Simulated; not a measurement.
In plane-wave PAW PBE, YN in the rock salt structure (Fm-3m) relaxes to a = 4.906 Å. N has 6 nearest neighbours from 2.45 Å (octahedral); Y has 6 nearest neighbours from 2.45 Å (octahedral). Against the elements it lies at -1.69 eV/atom, with no fitted shifts.

It is gapped at this level: 0.21 eV (indirect). The valence maximum lies at Γ and the conduction minimum at X (3 equivalent valleys). The electron mass is 0.11, 0.11, 1.3 mₑ (principal values).

An equation-of-state fit gives a bulk modulus of 159 GPa.

Measured, for comparison: a (Å) 4.877 [temperature not stated; as given in G. Soto, M.G. Moreno-Armenta, A. Reyes-Serrato, Computational Materials Science (2007), arXiv:cond-mat/0703568] against 4.906; ΔH_f (eV/atom) -1.55 [room temperature; 298 K; as given in Rico Friedrich, Stefano Curtarolo, The Journal of Chemical Physics (2024), arXiv:2310.18187] against -1.69. The calculation is for a static lattice.

Symmetry was held in the PBE relaxation. No spin polarisation was allowed. The references are the lowest solids computed at this level, not always the standard phases (solids in place of the gases). Scalar-relativistic: spin–orbit coupling is off unless named, which matters more the heavier the elements.

Potentials: the later of the program's two PAW sets.
